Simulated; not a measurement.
**Question.** CsPbCl₃ (cubic perovskite, Pm-3m) is relaxed with plane-wave PAW PBE. What lattice parameters of the conventional cell result?

**Answer.** a = 5.733 Å.

**Question.** Is it a metal or does it have a gap at this level?

**Answer.** A gap of 2.21 eV, direct.

Measured, for comparison: a (Å) 5.605 [high temperature; as given in Roberto L. Moreira, Anderson Dias, Journal of Physics and Chemistry of Solids (2007), arXiv:cond-mat/0703451] against 5.733. The calculation is for a static lattice.

This is a known high-temperature phase of the composition, computed here at zero pressure and temperature. Symmetry was held in the PBE relaxation; phonons on a q-mesh show weakly imaginary modes. Spin–orbit coupling is left out wherever it is not named.

Potentials: the later of the program's two PAW sets.
